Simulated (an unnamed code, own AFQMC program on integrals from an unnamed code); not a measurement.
# NH (triplet): quantum Monte Carlo beside coupled cluster, cc-pVQZ, part 2 of 2

unnamed code, Gaussian basis, and an in-house AFQMC program on its integrals; all values are calculated; cc-pVQZ, frozen cores.

### 9 CCSDT(Q) on UHF

Input file in.yaml:

```yaml
crystal:
  periodic: [false, false, false]
  atoms:
    - {symbol: N, position_ang: [0.000000, 0.000000, 0.000000]}
    - {symbol: H, position_ang: [0.000000, 0.000000, 1.038535]}
basis:
  gaussian: {orbitals: cc-pVQZ}
magnetization: {spin_polarized: true, initial_magnetization: 2}
correlation: {method: ccsdt_q, electrons: outside_noble_gas}
```

Run with:

```
dft run in.yaml --threads 1 --pin off --events-out ev --progress --plain --max-ram 24576MiB --backend cuda --devices 0, --max-vram 18GiB
```

What it wrote:

```text
Functional definition: HF
  name "HF"
  cite "Fock, Z. Phys. 61, 126 (1930) doi:10.1007/BF01340294"
  parent pbe
  exchange = exact_x
  correlation = 0
1003 factors; integrals over basis functions are off by at most 1.5e-7 eV
mean field evaluation 1: about -1495.8286 eV, gradient 8.8e0 eV
mean field evaluation 2: about -1495.8289 eV, gradient 8.8e0 eV
mean field evaluation 4: about -1496.2152 eV, gradient 7.7e-1 eV
mean field evaluation 8: about -1496.2201 eV, gradient 5.5e-4 eV
mean field evaluation 16: about -1496.2201 eV, gradient 6.8e-7 eV
mean field -1496.22010858 eV, -54.9850748160 hartree, gradient 6.8e-7 eV, S^2 2.016230; 0 other end points of the search recorded, 0 dependent functions left out
1 core orbitals not correlated: weight in the atoms' cores, before any rotation towards them, 1.000 or more for the frozen orbitals, at most 0.000 for the correlated occupied ones
reference -1496.22010858 eV, -54.9850748160 hartree; 4, 2 occupied and 80, 82 virtual orbitals, 1003 factors
second order -4.01875097 eV of doubles, -0.00000000 eV of singles
cycle   1  -4.34983295 eV  change   -3.3e-1 eV  update   4.3e-2
cycle   2  -4.61048509 eV  change   -2.6e-1 eV  update   1.9e-2
cycle   3  -4.63098630 eV  change   -2.1e-2 eV  update   6.7e-3
cycle   4  -4.62151636 eV  change    9.5e-3 eV  update   2.7e-3
cycle   5  -4.62338955 eV  change   -1.9e-3 eV  update   1.3e-3
cycle   6  -4.62476887 eV  change   -1.4e-3 eV  update   6.8e-4
cycle   7  -4.62446925 eV  change    3.0e-4 eV  update   2.5e-4
cycle   8  -4.62468620 eV  change   -2.2e-4 eV  update   1.4e-4
cycle   9  -4.62473614 eV  change   -5.0e-5 eV  update   6.6e-5
cycle  10  -4.62461822 eV  change    1.2e-4 eV  update   2.5e-5
cycle  11  -4.62465322 eV  change   -3.5e-5 eV  update   8.7e-6
cycle  12  -4.62465842 eV  change   -5.2e-6 eV  update   4.1e-6
cycle  13  -4.62466367 eV  change   -5.2e-6 eV  update   1.4e-6
cycle  14  -4.62466317 eV  change    4.9e-7 eV  update   6.0e-7
cycle  15  -4.62466239 eV  change    7.8e-7 eV  update   2.2e-7
cycle  16  -4.62466236 eV  change    3.2e-8 eV  update   8.9e-8
perturbative correction -0.00322135 eV, -0.0001183826 hartree
Total energy: -1500.84799230 eV, -55.1551464057 hartree
```

Wall time 10 s (1 × H100 (card shared with other runs) with 1 thread, shared host); peak host memory 1.8 GiB.

From the report: ⟨S²⟩ of the determinant 2.016 (pure triplet: 2.00); correlation -4.6279 eV; T1 0.011; largest double amplitude 0.06.

### 10 Phaseless AFQMC, CISD trial on UHF

It reads the integrals that the CCSD(T) run on this determinant wrote.

Run with:

```
afqmc ham --method phaseless --trial cisd --walkers 1000 --populations 20 --least-time 60 --time-step 0.005 --steps-per-block 50 --equilibration-blocks 28 --max-blocks 4000 --target-error 0.00015 --factor-cut 1e-05 --start spin_pure --seed 4427 --release-times 0.24,0.5,1,1.5 --release-step 0.02 --release-every 3 --taylor-order 6
```

What it wrote:

```text
orbitals 84  electrons 4 2  factors 503 of 503
reference energy -54.98507483 Eh
CCSD correlation -0.16502838 Eh in 10 cycles, weight of the determinant in the CISD state 0.9490
energy of the start -55.149873 Eh
 block  time / (1/Eh)  mean weight  energy / Eh
     1     0.250  1.0004  -55.150840
     2     0.500  1.0002  -55.152287
     3     0.750  1.0005  -55.152926
     4     1.000  0.9995  -55.153905
     5     1.250  0.9997  -55.154071
     6     1.500  1.0002  -55.154939
     7     1.750  0.9998  -55.155053
     8     2.000  1.0003  -55.154968
     9     2.250  0.9999  -55.154873
    10     2.500  1.0000  -55.155299
    11     2.750  1.0002  -55.155583
    12     3.000  0.9999  -55.155435
    13     3.250  1.0005  -55.155224
    14     3.500  0.9994  -55.154811
    15     3.750  1.0001  -55.155158
    16     4.000  1.0004  -55.154378
    17     4.250  1.0012  -55.155667
    18     4.500  1.0002  -55.155363
    19     4.750  1.0007  -55.155449
    20     5.000  1.0000  -55.155183
    21     5.250  1.0000  -55.155238
    22     5.500  1.0001  -55.155576
    23     5.750  1.0005  -55.154599
    24     6.000  0.9998  -55.154878
    25     6.250  1.0001  -55.154464
    26     6.500  0.9999  -55.154831
    27     6.750  0.9996  -55.153930
    28     7.000  0.9995  -55.153999
    29     7.250  0.9997  -55.154543
    30     7.500  1.0001  -55.154826
    31     7.750  1.0000  -55.154567
    32     8.000  1.0002  -55.154393
    33     8.250  1.0004  -55.154895
    34     8.500  0.9997  -55.154944
    35     8.750  0.9996  -55.154957
    36     9.000  1.0008  -55.155346
    37     9.250  1.0003  -55.154556
    38     9.500  1.0004  -55.155239
    39     9.750  0.9997  -55.155309
    40    10.000  1.0011  -55.155095
    41    10.250  1.0005  -55.155384
    42    10.500  0.9997  -55.155424
    43    10.750  0.9996  -55.154994
    44    11.000  0.9998  -55.155291
    45    11.250  1.0000  -55.155381
    46    11.500  1.0000  -55.155176
    47    11.750  1.0010  -55.155596
    48    12.000  1.0004  -55.154401
    49    12.250  1.0000  -55.154400
    50    12.500  1.0002  -55.155170
    51    12.750  1.0002  -55.155461
    52    13.000  1.0001  -55.155744
    53    13.250  0.9996  -55.155082
    54    13.500  1.0003  -55.154365
    55    13.750  1.0005  -55.154938
    56    14.000  0.9998  -55.155213
    57    14.250  0.9994  -55.154724
    58    14.500  1.0001  -55.155935
    59    14.750  1.0004  -55.155561
    60    15.000  0.9997  -55.155625
    61    15.250  0.9993  -55.155500
    62    15.500  0.9991  -55.155601
    63    15.750  0.9994  -55.155787
    64    16.000  0.9996  -55.156523
    65    16.250  0.9998  -55.155757
    66    16.500  1.0003  -55.154511
    67    16.750  0.9992  -55.155017
    68    17.000  0.9999  -55.154995
    69    17.250  0.9998  -55.155122
    70    17.500  1.0001  -55.154647
    71    17.750  0.9995  -55.154434
    72    18.000  0.9995  -55.155885
    73    18.250  0.9998  -55.155418
    74    18.500  1.0001  -55.155091
    75    18.750  1.0001  -55.155006
    76    19.000  1.0002  -55.154437
    77    19.250  0.9995  -55.154871
    78    19.500  0.9993  -55.154992
error from the spread of 20 populations
released: time / (1/Eh)  energy / Eh  error  mean overlap
  0.24  -55.155124  0.000090  0.9974
  0.50  -55.155060  0.000067  0.9973
  1.00  -55.155092  0.000089  0.9959
  1.50  -55.155138  0.000083  0.9915
energy -55.155123 +/- 0.000086 Eh
```

Energy -1500.8473 ± 0.0023 eV. Caveats: constraint bias not in the error.

### 11 Phaseless AFQMC, single-determinant trial on UHF

It reads the integrals that the CCSD(T) run on this determinant wrote.

Run with:

```
afqmc ham --method phaseless --trial hf --walkers 1000 --populations 20 --least-time 40 --time-step 0.005 --steps-per-block 20 --equilibration-blocks 112 --max-blocks 4000 --target-error 0.0007499999999999999 --factor-cut 1e-05 --start spin_pure --seed 2841 --taylor-order 6
```

What it wrote:

```text
orbitals 84  electrons 4 2  factors 503 of 503
reference energy -54.98507483 Eh
CCSD correlation -0.16502838 Eh in 10 cycles, weight of the determinant in the CISD state 0.9490
energy of the start -54.985448 Eh
 block  time / (1/Eh)  mean weight  energy / Eh
     1     0.100  1.0010  -55.046475
     2     0.200  1.0010  -55.076039
     3     0.300  1.0011  -55.098390
     4     0.400  1.0014  -55.108510
     5     0.500  1.0010  -55.117188
     6     0.600  1.0004  -55.128072
     7     0.700  0.9999  -55.128370
     8     0.800  1.0004  -55.135576
     9     0.900  1.0001  -55.139079
    10     1.000  1.0000  -55.143032
    15     1.500  1.0003  -55.153853
    22     2.200  0.9996  -55.151210
    29     2.900  1.0001  -55.152947
    36     3.600  1.0000  -55.155057
    43     4.300  0.9996  -55.161616
    50     5.000  0.9997  -55.152487
    57     5.700  0.9999  -55.152879
    64     6.400  1.0004  -55.158734
    71     7.100  0.9997  -55.148022
    78     7.800  1.0005  -55.146050
    85     8.500  0.9999  -55.155689
    92     9.200  1.0002  -55.161262
    99     9.900  0.9997  -55.149575
   106    10.600  1.0008  -55.160584
   113    11.300  1.0001  -55.148614
   120    12.000  1.0005  -55.158559
   127    12.700  1.0016  -55.160101
   134    13.400  1.0004  -55.153742
   141    14.100  0.9996  -55.162337
   148    14.800  0.9993  -55.162344
   155    15.500  0.9990  -55.157936
   162    16.200  1.0001  -55.157189
   169    16.900  1.0002  -55.150917
   176    17.600  1.0005  -55.159005
   183    18.300  1.0002  -55.150747
   190    19.000  1.0007  -55.148702
   197    19.700  1.0000  -55.150703
   204    20.400  1.0003  -55.160486
   211    21.100  1.0000  -55.158058
   218    21.800  1.0002  -55.153752
   225    22.500  0.9995  -55.149575
   232    23.200  1.0003  -55.151533
   239    23.900  0.9995  -55.138866
   246    24.600  1.0003  -55.151311
   253    25.300  0.9997  -55.148039
   260    26.000  0.9998  -55.156186
   267    26.700  0.9998  -55.151964
   274    27.400  0.9996  -55.149040
   281    28.100  1.0011  -55.154189
   288    28.800  1.0002  -55.155352
   295    29.500  0.9996  -55.150378
   302    30.200  1.0002  -55.148341
   309    30.900  0.9997  -55.151082
error from the spread of 20 populations
energy -55.154055 +/- 0.000750 Eh
```

Energy -1500.8183 ± 0.0204 eV. Caveats: constraint bias not in the error.

### 12 Free-projection AFQMC, CISD trial on UHF

It reads the integrals that the CCSD(T) run on this determinant wrote.

Run with:

```
afqmc ham --method free --trial cisd --walkers 1000 --time-step 0.03 --max-blocks 4000 --target-error 0.0003 --factor-cut 1e-05 --seed 641 --times 0,0.3,0.6,1.2,1.8,2.4,3.6,4.8,6 --taylor-order 8
```

What it wrote:

```text
orbitals 84  electrons 4 2  factors 503 of 503
reference energy -54.98507483 Eh
CCSD correlation -0.16502838 Eh in 10 cycles, weight of the determinant in the CISD state 0.9490
repeat  energy at the last time / Eh  error
    10  -55.155332  0.000265
    20  -55.155070  0.000206
    30  -55.154881  0.000167
time / (1/Eh)  energy / Eh  error  mean overlap
  0.00  -55.150101  0.000014  1.0538
  0.30  -55.154051  0.000035  1.0489
  0.60  -55.154688  0.000039  1.0477
  1.20  -55.155153  0.000060  1.0324
  1.80  -55.155128  0.000066  1.0263
  2.40  -55.155242  0.000070  1.0202
  3.60  -55.155116  0.000107  1.0123
  4.80  -55.155217  0.000146  0.9972
  6.00  -55.154911  0.000165  0.9892
energy -55.154911 +/- 0.000165 Eh
```

Energy -1500.8416 ± 0.0045 eV. Caveats: remainder of the start not in the error.

### 13 AFQMC on the ladder

On the UHF determinant, counted from CCSDT(Q) (a yardstick, not exact):

```
                                                              level  energy (eV)  from CCSDT(Q) (kJ/mol)  statistical error (kJ/mol)
                                                                 HF   -1496.2201                  +446.5
                                                                MP2   -1500.2389                   +58.8
                                                               CCSD   -1500.7108                   +13.2
                                                            CCSD(T)   -1500.8325                    +1.5
                                                           CCSDT(Q)   -1500.8480                     0.0
              Phaseless AFQMC, CISD trial, step 0.005, 1000 walkers   -1500.8473                    +0.1                         0.2
Phaseless AFQMC, single-determinant trial, step 0.005, 1000 walkers   -1500.8183                    +2.9                         2.0
         Free-projection AFQMC, CISD trial, step 0.03, 1000 walkers   -1500.8416                    +0.6                         0.4
```

The functionals' totals stand on their own zeros and serve differences with other points: PBE -1501.361 eV; r2SCAN -1502.518 eV; PBE0 -1501.572 eV; B3LYP -1503.364 eV; wB97M-V -1502.710 eV; B2PLYP -1502.262 eV.

### 14 Outcome

What follows sums up all 2 parts.

```
                                                      quantity              value
                                  CCSD(T) on UHF from CCSDT(Q)        +1.5 kJ/mol
              Phaseless AFQMC, CISD trial on UHF from CCSDT(Q)  +0.1 ± 0.2 kJ/mol
Phaseless AFQMC, single-determinant trial on UHF from CCSDT(Q)  +2.9 ± 2.0 kJ/mol
        Free-projection AFQMC, CISD trial on UHF from CCSDT(Q)  +0.6 ± 0.4 kJ/mol
```

**Reading.** On UHF the phaseless walk with the CISD trial lies +0.1 kJ/mol from CCSDT(Q), within three error bars. Free projection has no constraint; at the last time it gives +0.6 ± 0.4 kJ/mol, and from a start that isn't spin pure other spins can mix in. Error bars are statistical and leave out the constraint, the time step and what remains of the start.

Hardware for the timed runs behind this: one NVIDIA H100 GPU (processor not recorded). Some GPUs were shared, and the unnamed code was a development build.
